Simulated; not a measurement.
# AlBHS+ (quintet): trial inputs and their diagnosis

3 inputs are run for AlBHS+ (quintet) as typed; the log has to tell whether the result can be used and what must change.

The runs use an electronic-structure code, Gaussian basis; the settings change from run to run.

17 further runs of the same task are left out: 5 that didn't finish, 12 set aside as unsound or not needed. Runs told in other sessions of the task aren't counted.

## 1. The geometry

The geometry is a PBE0/def2-TZVP stationary point (not a proven minimum) of the parent state, kept for this charge and spin.

4 atoms, charge 1, spin multiplicity 5.

Atoms are counted from 1 here; the program's logs count them from 0.

Bond lengths: Al1–S2 2.322 Å, Al1–B3 2.086 Å, S2–B3 1.759 Å, B3–H4 1.184 Å. Angles: S2–Al1–B3 46.7°, Al1–S2–B3 59.6°, Al1–B3–S2 73.8°, Al1–B3–H4 142.4°, S2–B3–H4 143.8°.

Geometry (Å):

```xyz
4
charge 1, multiplicity 5
Al    0.00000    0.18201    1.30639
S     0.00000    0.33864   -1.01037
B     0.00000   -1.23467   -0.22429
H     0.00000   -2.40234   -0.42252
```

## 2. Try 1

Input file in.yaml:

```yaml
crystal:
  periodic: [false, false, false]
  atoms:
    - {symbol: Al, position_ang: [0.000000, 0.182013, 1.306388]}
    - {symbol: S, position_ang: [0.000000, 0.338637, -1.010374]}
    - {symbol: B, position_ang: [0.000000, -1.234666, -0.224295]}
    - {symbol: H, position_ang: [0.000000, -2.402343, -0.422520]}
basis:
  gaussian: {orbitals: 6-31G}
total_charge: 1
magnetization: {spin_polarized: true, initial_magnetization: 5}
correlation: {method: mp2, electrons: outside_noble_gas}
scf: {lower_state_search: full}
```

Run with:

```sh
> dft run in.yaml --threads 1 --pin off --events-out ev --progress --plain --max-ram 2393MiB
```

What it wrote:

```text
Error: a molecule whose nuclei and cores have a total charge of 35 cannot have a net charge of 1 together with 5 unpaired electrons
```

Run time: 0.03 s. Hardware: 1 thread of Intel Xeon at 2.60GHz, shared host.

What is wrong: The run was refused. The number of unpaired electrons doesn't fit the electron count. Cure: make charge and initial_magnetization agree.

## 3. Try 2

Input file in.yaml:

```yaml
crystal:
  periodic: [false, false, false]
  atoms:
    - {symbol: Al, position_ang: [0.000000, 0.096321, 0.691341]}
    - {symbol: S, position_ang: [0.000000, 0.179207, -0.534690]}
    - {symbol: B, position_ang: [0.000000, -0.653385, -0.118697]}
    - {symbol: H, position_ang: [0.000000, -1.271320, -0.223598]}
basis:
  gaussian: {orbitals: STO-3G}
total_charge: 1
magnetization: {spin_polarized: false, initial_magnetization: 4}
correlation: {method: bccd_t, electrons: valence, diis_vectors: 12}
scf: {omitted_lower_state_checks: [cluster_reference]}
```

The command is unchanged.

What it wrote (excerpt; [...] marks lines left out):

```text
Functional definition: HF
  name "HF"
  cite "Fock, Z. Phys. 61, 126 (1930) doi:10.1007/BF01340294"
  parent pbe
[...]
264 factors; integrals over basis functions are off by at most 8.3e-5 eV
[...]
a density is far from that of the atoms, so the factors are made again for it
298 factors; integrals over basis functions are off by at most 1.7e-5 eV
[...]
mean field -17760.80441485 eV, -652.6975235403 hartree, gradient 2.4e-6 eV, S^2 6.000000; 2 other end points of the search recorded, 0 dependent functions left out
11 core orbitals not correlated: weight in the atoms' cores, before any rotation towards them, 0.994 or more for the frozen orbitals, at most 0.003 for the correlated occupied ones
reference -17760.80441485 eV, -652.6975235403 hartree; 8, 4 occupied and 5, 9 virtual orbitals, 298 factors
second order -0.94877172 eV of doubles, -0.04716270 eV of singles
cycle   1  -1.22060202 eV  change   -2.2e-1 eV  update   4.0e-2
[...]
cycle  13  -1.33795791 eV  change    1.3e-5 eV  update   3.8e-6
perturbative correction -0.02372708 eV, -0.0008719540 hartree
Total energy: -17762.16609984 eV, -652.7475645407 hartree
Checks for a lower state left out: cluster_reference
```

Run time: 0.63 s. Hardware: 1 thread of Intel Xeon at 2.60GHz, shared host.

Diagnosis: The run converged, which proves nothing about the input. The coordinates are scaled by the bohr-ångström factor. The shortest distance is 0.63 Å, against 1.18 Å in the geometry of step 1. Its energy belongs to another geometry. Fix: restore the coordinates in ångström.

## 4. Try 3

Input file in.yaml:

```yaml
crystal:
  periodic: [false, false, false]
  atoms:
    - {symbol: Al, position_ang: [0.000000, 0.182013, 1.306388]}
    - {symbol: S, position_ang: [0.000000, 0.338637, -1.010374]}
    - {symbol: B, position_ang: [0.000000, -1.234666, -0.224295]}
    - {symbol: H, position_ang: [0.000000, -2.402343, -0.422520]}
basis:
  gaussian: {orbitals: cc-pVDZ}
total_charge: 1
magnetization: {spin_polarized: false, initial_magnetization: 4}
correlation: {method: ccsd_t, frozen_orbitals: {Al: 0}}
```

Launched as before.

What it wrote:

```text
Functional definition: HF
  name "HF"
  cite "Fock, Z. Phys. 61, 126 (1930) doi:10.1007/BF01340294"
  parent pbe
  exchange = exact_x
  correlation = 0
Error: "frozen_orbitals" has no count for S
```

Wall time 0.03 s (1 thread of Intel Xeon at 2.60GHz, shared host).

What is wrong: The run was refused. The frozen-orbital counts are incomplete or too large. Cure: leave frozen_orbitals out, or give each element a count that its core has.

## 5. Summary

| try | level | ended | cause | time |
| --- | --- | --- | --- | --- |
| 1 | MP2 on UHF/6-31G | refused | the number of unpaired electrons doesn't fit the electron count | 0.03 s |
| 2 | BCCD(T) on ROHF/STO-3G | converged | the coordinates are scaled by the bohr-ångström factor | 0.63 s |
| 3 | CCSD(T) on ROHF/cc-pVDZ | refused | the frozen-orbital counts are incomplete or too large | 0.03 s |

2 refused, 1 converged. The input that converges on a wrong geometry or spin is the dangerous one: no error points at it, so geometry and ⟨S²⟩ have to be checked.
